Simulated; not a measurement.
# LiH₂− (singlet): from Hartree-Fock to the top rungs at angle H2–Li1–H3 = 69.2°, aug-cc-pVTZ

How much of the correlation energy of LiH₂− (singlet) does each wave-function method recover here?

The runs use an electronic-structure code, Gaussian basis; aug-cc-pVTZ, core rule «outside noble gas», up to 1 orbitals frozen.

To be run: UHF; CCSD(T) on RHF; CCSD(T) on UHF; BCCD(T) on RHF; CCSDT(Q) on RHF; CCSDT(Q) on UHF; Full CI.

19 further runs of the same task are left out: 7 for a known fault of the program, 8 that didn't finish, 4 set aside as unsound or not needed. Runs told in other sessions of the task aren't counted.

## (1) What is computed

The geometry derives from a PBE0/def2-TZVPD stationary point (not a proven minimum). One angle is set to the value named; bond lengths are kept.

3 atoms, charge -1, spin multiplicity 1.

Atoms are counted from 1 here; the program's logs count them from 0.

Bond lengths: Li1–H2 1.733 Å, Li1–H3 1.733 Å. Angles: H2–Li1–H3 69.2°.

Geometry (Å):

```xyz
3
charge -1, multiplicity 1
Li   -0.3210    0.0000    0.0000
H     1.1053    0.0000   -0.9839
H     1.1053    0.0000    0.9839
```

In the tables R marks a restricted determinant and U an unrestricted one; energies count from the table's Hartree-Fock row.

## (2) UHF

The input, in.yaml:

```yaml
crystal:
  periodic: [false, false, false]
  atoms:
    - {symbol: Li, position_ang: [-0.321002, 0.000000, 0.000000]}
    - {symbol: H, position_ang: [1.105263, 0.000000, -0.983914]}
    - {symbol: H, position_ang: [1.105263, 0.000000, 0.983914]}
basis:
  gaussian: {orbitals: aug-cc-pVTZ}
total_charge: -1
magnetization: {spin_polarized: true, initial_magnetization: 0}
hamiltonian: {xc: hf}
output: {orbitals: {seedname: orbitals}}
```

Launch:

```
$ dft run in.yaml --threads 1 --pin off --events-out ev --progress --plain --max-ram 2393MiB
```

Log:

```text
Functional definition: HF
  name "HF"
  cite "Fock, Z. Phys. 61, 126 (1930) doi:10.1007/BF01340294"
  parent pbe
  exchange = exact_x
  correlation = 0
299 factors; their error is unknown
mean field evaluation 1: about -230.4996 eV, gradient 4.4e0 eV
mean field evaluation 2: about -230.7991 eV, gradient 1.0e0 eV
mean field evaluation 4: about -230.8413 eV, gradient 1.2e-1 eV
mean field evaluation 8: about -230.8337 eV, gradient 1.7e-4 eV
mean field evaluation 16: about -230.8599 eV, gradient 4.4e-1 eV
mean field evaluation 32: about -231.2611 eV, gradient 2.2e-2 eV
mean field evaluation 64: about -231.0432 eV, gradient 6.2e-1 eV
mean field evaluation 96: about -231.0323 eV, gradient 1.9e0 eV
mean field evaluation 128: about -231.2519 eV, gradient 1.4e-1 eV
mean field evaluation 160: about -231.2606 eV, gradient 4.0e-2 eV
mean field evaluation 192: about -230.4161 eV, gradient 4.4e-1 eV
mean field evaluation 224: about -230.4995 eV, gradient 3.9e-1 eV
mean field evaluation 256: about -222.2645 eV, gradient 1.4e1 eV
mean field -231.26113061 eV, -8.4986897954 hartree, gradient 6.7e-6 eV, S^2 1.045380; 7 other end points of the search recorded, 0 dependent functions left out
reference -231.26113061 eV, -8.4986897954 hartree; 3, 3 occupied and 89, 89 virtual orbitals, 299 factors
Total energy: -231.26113061 eV, -8.4986897954 hartree
```

Wall time 2.8 s (1 thread of Intel Xeon at 2.60GHz, shared host).

From the report: ⟨S²⟩ of the determinant 1.045 (pure singlet: 0.00). The determinant of HF (⟨S²⟩ 1.05) is far from a pure spin state, so its energy mixes those of several spin states; that is harmless only where they are near-degenerate.

The unrestricted solution breaks the spin symmetry, so the restricted determinant is unstable here.

## (3) CCSD(T) on RHF

in.yaml: that of step 2 with these lines changed.

```diff
@@ -9,4 +9,4 @@
 total_charge: -1
-magnetization: {spin_polarized: true, initial_magnetization: 0}
-hamiltonian: {xc: hf}
-output: {orbitals: {seedname: orbitals}}
+magnetization: {spin_polarized: false}
+correlation: {method: ccsd_t, electrons: outside_noble_gas}
+output: {forces: true}
```

Launched as before.

Log, cut to the lines that bear on the results:

```text
Functional definition: HF
  name "HF"
  cite "Fock, Z. Phys. 61, 126 (1930) doi:10.1007/BF01340294"
  parent pbe
[...]
456 factors; integrals over basis functions are off by at most 1.1e-3 eV
[...]
mean field -230.83366119 eV, -8.4829805840 hartree, gradient 1.3e-6 eV, S^2 0.000000; 0 other end points of the search recorded, 0 dependent functions left out; unrestricted orbitals would lower it
1 core orbitals not correlated: weight in the atoms' cores, before any rotation towards them, 1.000 or more for the frozen orbitals, at most 0.000 for the correlated occupied ones
reference -230.83366119 eV, -8.4829805840 hartree; 2, 2 occupied and 89, 89 virtual orbitals, 456 factors
second order -1.75548179 eV of doubles, -0.00000000 eV of singles
cycle   1  -2.06438035 eV  change   -3.1e-1 eV  update   6.1e-2
[...]
cycle  17  -2.25294927 eV  change   -4.6e-7 eV  update   9.3e-7
perturbative correction -0.03637711 eV, -0.0013368341 hartree
[...]
Total energy: -233.12298756 eV, -8.5671117765 hartree
Atom 0 at    -0.321002     0.000000     0.000000 Å, force     0.908203    -0.000000     0.000000 eV/Å
Atom 1 at     1.105263     0.000000    -0.983914 Å, force    -0.454102     0.000000    -1.092786 eV/Å
Atom 2 at     1.105263     0.000000     0.983914 Å, force    -0.454102     0.000000     1.092786 eV/Å
Dipole moment:    -1.207617    -0.000000    -0.000000 e Å
```

Wall time 4.5 s (1 thread of Intel Xeon at 2.60GHz, shared host); peak memory 0.36 GiB.

From the report: correlation -2.2893 eV; T1 0.027; largest double amplitude 0.05.

## (4) CCSD(T) on UHF

in.yaml: that of step 3 with these lines changed.

```diff
@@ -9,3 +9,3 @@
 total_charge: -1
-magnetization: {spin_polarized: false}
+magnetization: {spin_polarized: true, initial_magnetization: 0}
 correlation: {method: ccsd_t, electrons: outside_noble_gas}
```

Same command.

Log, cut to the lines that bear on the results:

```text
Functional definition: HF
  name "HF"
  cite "Fock, Z. Phys. 61, 126 (1930) doi:10.1007/BF01340294"
  parent pbe
[...]
456 factors; integrals over basis functions are off by at most 1.1e-3 eV
[...]
mean field -231.26113912 eV, -8.4986901082 hartree, gradient 1.5e-6 eV, S^2 1.045380; 29 other end points of the search recorded, 0 dependent functions left out
determinant -231.26113912 eV, -8.4986901082 hartree, with singles and doubles -232.71791949 eV, -8.5522257993 hartree
determinant -230.85824374 eV, -8.4838839762 hartree, with singles and doubles -233.13404927 eV, -8.5675182868 hartree
determinant -230.83366119 eV, -8.4829805840 hartree, with singles and doubles -233.18876183 eV, -8.5695289361 hartree
determinant -230.70904993 eV, -8.4784012048 hartree, with singles and doubles -232.11844690 eV, -8.5301955879 hartree
[...]
determinant -230.83366119 eV, -8.4829805840 hartree, with singles and doubles -233.08660997 eV, -8.5657749247 hartree
1 core orbitals not correlated: weight in the atoms' cores, before any rotation towards them, 1.000 or more for the frozen orbitals, at most 0.000 for the correlated occupied ones
reference -230.83366119 eV, -8.4829805840 hartree; 2, 2 occupied and 89, 89 virtual orbitals, 456 factors
second order -1.75548179 eV of doubles, -0.00000000 eV of singles
cycle   1  -2.25295010 eV  change   -1.3e-6 eV  update   1.9e-6
[...]
cycle   4  -2.25294933 eV  change    2.1e-7 eV  update   2.6e-7
perturbative correction -0.03637710 eV, -0.0013368337 hartree
[...]
Total energy: -233.12298762 eV, -8.5671117786 hartree
Atom 0 at    -0.321002     0.000000     0.000000 Å, force     0.908203    -0.000000    -0.000000 eV/Å
Atom 1 at     1.105263     0.000000    -0.983914 Å, force    -0.454101     0.000000    -1.092787 eV/Å
Atom 2 at     1.105263     0.000000     0.983914 Å, force    -0.454101     0.000000     1.092787 eV/Å
Dipole moment:    -1.207618    -0.000000    -0.000000 e Å
```

Wall time 43 s (1 thread of Intel Xeon at 2.60GHz, shared host); peak memory 0.75 GiB.

From the report: ⟨S²⟩ of the determinant 0.000 (pure singlet: 0.00); correlation -2.2893 eV; T1 0.027; largest double amplitude 0.05.

## (5) BCCD(T) on RHF

in.yaml: that of step 4 with these lines changed.

```diff
@@ -9,4 +9,3 @@
 total_charge: -1
-magnetization: {spin_polarized: true, initial_magnetization: 0}
-correlation: {method: ccsd_t, electrons: outside_noble_gas}
-output: {forces: true}
+magnetization: {spin_polarized: false}
+correlation: {method: bccd_t, electrons: outside_noble_gas}
```

Launched as before.

Log, cut to the lines that bear on the results:

```text
Functional definition: HF
  name "HF"
  cite "Fock, Z. Phys. 61, 126 (1930) doi:10.1007/BF01340294"
  parent pbe
[...]
456 factors; integrals over basis functions are off by at most 1.1e-3 eV
[...]
mean field -230.83366119 eV, -8.4829805840 hartree, gradient 1.3e-6 eV, S^2 0.000000; 0 other end points of the search recorded, 0 dependent functions left out; unrestricted orbitals would lower it
1 core orbitals not correlated: weight in the atoms' cores, before any rotation towards them, 1.000 or more for the frozen orbitals, at most 0.000 for the correlated occupied ones
reference -230.83366119 eV, -8.4829805840 hartree; 2, 2 occupied and 89, 89 virtual orbitals, 456 factors
second order -1.75548179 eV of doubles, -0.00000000 eV of singles
cycle   1  -2.06780989 eV  change   -3.1e-1 eV  update   6.1e-2
[...]
cycle  15  -2.25015489 eV  change   -1.4e-6 eV  update   4.2e-6
perturbative correction -0.03773137 eV, -0.0013866024 hartree
Total energy: -233.12154745 eV, -8.5670588533 hartree
```

Run time: 1.8 s. Hardware: 1 thread of Intel Xeon at 2.60GHz, shared host; peak memory 0.27 GiB.

From the report: correlation -2.2879 eV; largest double amplitude 0.05.

## (6) CCSDT(Q) on RHF

in.yaml: that of step 5 with these lines changed.

```diff
@@ -10,2 +10,2 @@
 magnetization: {spin_polarized: false}
-correlation: {method: bccd_t, electrons: outside_noble_gas}
+correlation: {method: ccsdt_q, electrons: outside_noble_gas}
```

Same command.

Log, cut to the lines that bear on the results:

```text
Functional definition: HF
  name "HF"
  cite "Fock, Z. Phys. 61, 126 (1930) doi:10.1007/BF01340294"
  parent pbe
[...]
1006 factors; integrals over basis functions are off by at most 2.5e-7 eV
[...]
mean field -230.83366406 eV, -8.4829806894 hartree, gradient 1.0e-6 eV, S^2 0.000000; 0 other end points of the search recorded, 0 dependent functions left out; unrestricted orbitals would lower it
1 core orbitals not correlated: weight in the atoms' cores, before any rotation towards them, 1.000 or more for the frozen orbitals, at most 0.000 for the correlated occupied ones
reference -230.83366406 eV, -8.4829806894 hartree; 2, 2 occupied and 89, 89 virtual orbitals, 1006 factors
second order -1.75549559 eV of doubles, -0.00000000 eV of singles
cycle   1  -2.06435382 eV  change   -3.1e-1 eV  update   6.5e-2
[...]
cycle  21  -2.30036653 eV  change    9.3e-8 eV  update   3.4e-7
perturbative correction -0.00209770 eV, -0.0000770891 hartree
Total energy: -233.13612829 eV, -8.5675946894 hartree
```

It took 15 s on 1 thread of Intel Xeon at 2.60GHz, shared host; peak memory 0.45 GiB.

From the report: correlation -2.3025 eV; T1 0.030; largest double amplitude 0.05.

## (7) CCSDT(Q) on UHF

in.yaml: that of step 6 with these lines changed.

```diff
@@ -9,3 +9,3 @@
 total_charge: -1
-magnetization: {spin_polarized: false}
+magnetization: {spin_polarized: true, initial_magnetization: 0}
 correlation: {method: ccsdt_q, electrons: outside_noble_gas}
```

The command is unchanged.

Log, cut to the lines that bear on the results:

```text
Functional definition: HF
  name "HF"
  cite "Fock, Z. Phys. 61, 126 (1930) doi:10.1007/BF01340294"
  parent pbe
[...]
1006 factors; integrals over basis functions are off by at most 2.5e-7 eV
[...]
mean field -231.26114325 eV, -8.4986902599 hartree, gradient 8.1e-8 eV, S^2 1.045380; 27 other end points of the search recorded, 0 dependent functions left out
determinant -231.26114325 eV, -8.4986902599 hartree, with singles and doubles -232.71792973 eV, -8.5522261759 hartree
determinant -230.85824760 eV, -8.4838841180 hartree, with singles and doubles -233.13406099 eV, -8.5675187173 hartree
determinant -230.83366406 eV, -8.4829806894 hartree, with singles and doubles -233.18877571 eV, -8.5695294463 hartree
determinant -230.70905365 eV, -8.4784013415 hartree, with singles and doubles -232.11845643 eV, -8.5301959381 hartree
[...]
determinant -230.29709038 eV, -8.4632619706 hartree, with singles and doubles -232.29706455 eV, -8.5367596658 hartree
determinant -231.26114325 eV, -8.4986902599 hartree, with singles and doubles -232.66364742 eV, -8.5502313376 hartree
determinant -230.85824760 eV, -8.4838841180 hartree, with singles and doubles -233.07514011 eV, -8.5653534151 hartree
determinant -230.83366406 eV, -8.4829806894 hartree, with singles and doubles -233.08660946 eV, -8.5657749060 hartree
1 core orbitals not correlated: weight in the atoms' cores, before any rotation towards them, 1.000 or more for the frozen orbitals, at most 0.000 for the correlated occupied ones
reference -230.83366406 eV, -8.4829806894 hartree; 2, 2 occupied and 89, 89 virtual orbitals, 1006 factors
second order -1.75549552 eV of doubles, -0.00000000 eV of singles
cycle   1  -2.06435382 eV  change   -3.1e-1 eV  update   6.5e-2
[...]
cycle  21  -2.30036652 eV  change    9.6e-8 eV  update   3.2e-7
perturbative correction -0.00209770 eV, -0.0000770891 hartree
Total energy: -233.13612828 eV, -8.5675946889 hartree
```

Wall time 1.9 min (1 thread of Intel Xeon at 2.60GHz, shared host); peak memory 1.2 GiB.

From the report: ⟨S²⟩ of the determinant 0.000 (pure singlet: 0.00); correlation -2.3025 eV; T1 0.030; largest double amplitude 0.05.

## (8) Full CI

in.yaml: that of step 7 with these lines changed.

```diff
@@ -9,3 +9,2 @@
 total_charge: -1
-magnetization: {spin_polarized: true, initial_magnetization: 0}
-correlation: {method: ccsdt_q, electrons: outside_noble_gas}
+correlation: {method: fci, electrons: outside_noble_gas}
```

Launched as before.

Log:

```text
Functional definition: HF
  name "HF"
  cite "Fock, Z. Phys. 61, 126 (1930) doi:10.1007/BF01340294"
  parent pbe
  exchange = exact_x
  correlation = 0
1006 factors; integrals over basis functions are off by at most 2.5e-7 eV
mean field evaluation 1: about -230.4913 eV, gradient 6.1e0 eV
mean field evaluation 2: about -230.4915 eV, gradient 6.1e0 eV
mean field evaluation 4: about -230.8240 eV, gradient 6.2e-1 eV
mean field evaluation 8: about -230.8337 eV, gradient 1.9e-3 eV
mean field -230.83366406 eV, -8.4829806894 hartree, gradient 1.0e-6 eV, S^2 0.000000; 0 other end points of the search recorded, 0 dependent functions left out; unrestricted orbitals would lower it
mean field evaluation 16: about -231.0055 eV, gradient 9.7e-1 eV
1 core orbitals not correlated: weight in the atoms' cores, before any rotation towards them, 1.000 or more for the frozen orbitals, at most 0.000 for the correlated occupied ones
reference -230.83366406 eV, -8.4829806894 hartree; 2, 2 occupied and 89, 89 virtual orbitals, 1006 factors
state -233.13567783 eV, -8.5675781350 hartree
Total energy: -233.13567783 eV, -8.5675781350 hartree
```

Wall time 53 s (1 thread of Intel Xeon at 2.60GHz, shared host); peak memory 0.83 GiB.

From the report: 4,240,449 determinants, symmetry A1.

## (9) How many determinants matter

Natural occupations of the FCI state about the gap (report; correlated orbitals 1 to 10): 1.920, 1.889, 0.078, 0.048, 0.012, 0.011, 0.011, 0.011, 0.008, 0.004. The count of effectively unpaired electrons, Σ n²(2 − n)², is 0.10; a single determinant of this spin has 0.

## (10) All levels against the top one

The yardstick is full CI for this spin, exact in this basis with these frozen cores. Rows without a time are mean-field rows or come out of runs for another level: lower rungs of the coupled-cluster runs, or the Hartree-Fock search. The times of RCCSD(T) include forces.

Differences are taken before rounding.

```tsv
method	energy from the lowest RHF (kcal/mol)	from FCI (kcal/mol)	time
RHF	0.00	+53.09	
UHF	-9.86	+43.23	2.8 s
RMP2	-40.48	+12.60	
RCCSD	-51.95	+1.13	
RCCSD(T)	-52.79	+0.29	4.5 s
BCCD(T)	-52.76	+0.33	1.8 s
RCCSDT	-53.05	+0.04	
RCCSDT(Q)	-53.10	-0.01	15 s
FCI	-53.09	0	53 s
```

Among the levels timed on like hardware and quicker than the yardstick, those that no quicker one beats, quickest first: BCCD(T) (1.8 s, +0.33 kcal/mol); RCCSD(T) (4.5 s, +0.29 kcal/mol); RCCSDT(Q) (15 s, -0.01 kcal/mol).

Not comparable, so not listed: CCSD(T) on UHF; CCSDT(Q) on UHF (they don't share determinant, frozen orbitals or solution with the rows shown, or repeat one).

## (11) Summary of results

| quantity | value |
| --- | --- |
| FCI from the RHF energy | -2.3020 eV |
| RMP2 from FCI | +12.60 kcal/mol |
| RCCSD from FCI | +1.13 kcal/mol |
| RCCSD(T) from FCI | +0.29 kcal/mol |
| RCCSDT(Q) from FCI | -0.01 kcal/mol |
| levels within 1 kcal/mol (43 meV) | RCCSD(T), BCCD(T), RCCSDT, RCCSDT(Q) |
| T1 diagnostic | 0.027 |
| effectively unpaired electrons | 0.10 |

In words: RCCSD(T) lands +0.29 kcal/mol from the yardstick (0.6 % of the correlation energy). One determinant dominates. These misses are within one basis, not against nature.

RCCSDT(Q) reaches 0.01 kcal/mol from the reference in 15 s, where FCI took 53 s; the quickest level in the cost chart, BCCD(T), takes 1.8 s and misses by 0.33 kcal/mol.
